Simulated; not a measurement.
Consider the following.

ZrSe2:
```cif
data_Se2Zr
_chemical_formula_sum 'Zr1 Se2'
_space_group_name_H-M_alt 'P 1'
_space_group_IT_number 1
_cell_length_a 3.73585
_cell_length_b 3.73585
_cell_length_c 6.03505
_cell_angle_alpha 90.000
_cell_angle_beta 90.000
_cell_angle_gamma 120.000
loop_
_space_group_symop_operation_xyz
  'x, y, z'
loop_
_atom_site_label
_atom_site_type_symbol
_atom_site_fract_x
_atom_site_fract_y
_atom_site_fract_z
_atom_site_occupancy
Zr1 Zr 0.00000 0.00000 0.00000 1
Se1 Se 0.33333 0.66667 0.26482 1
Se2 Se 0.66667 0.33333 0.73518 1
```

This is the PBE+D3(BJ)-relaxed structure.

**Question.** All from DFT-PBE+D3(BJ) with PAW potentials, unless another level is named. Estimate the electronic character.

**Answer.** no gap, with almost no states at the Fermi level (zero-gap or semimetallic).

**Question.** What about the Z2 indices of the occupied bands with spin–orbit coupling?

**Answer.** 0;(000).

**Question.** What about the gap with spin–orbit coupling?

**Answer.** none (metallic).

Space group P-3m1 (CdI2 type). Symmetry was held in the PBE+D3(BJ) relaxation; of distortions, only those at the zone centre were tested. The run is not spin-polarised. The measured gap is 1.18 eV (fundamental, indirect; temperature not stated; sources disagree; as given in Miłosz Rybak, Tomasz Woźniak, Magdalena Birowska et al., Nanomaterials (2022), arXiv:2210.12074), which this level misses. Spin–orbit coupling is left out wherever it is not named.

Potentials: the later of the program's two PAW sets.
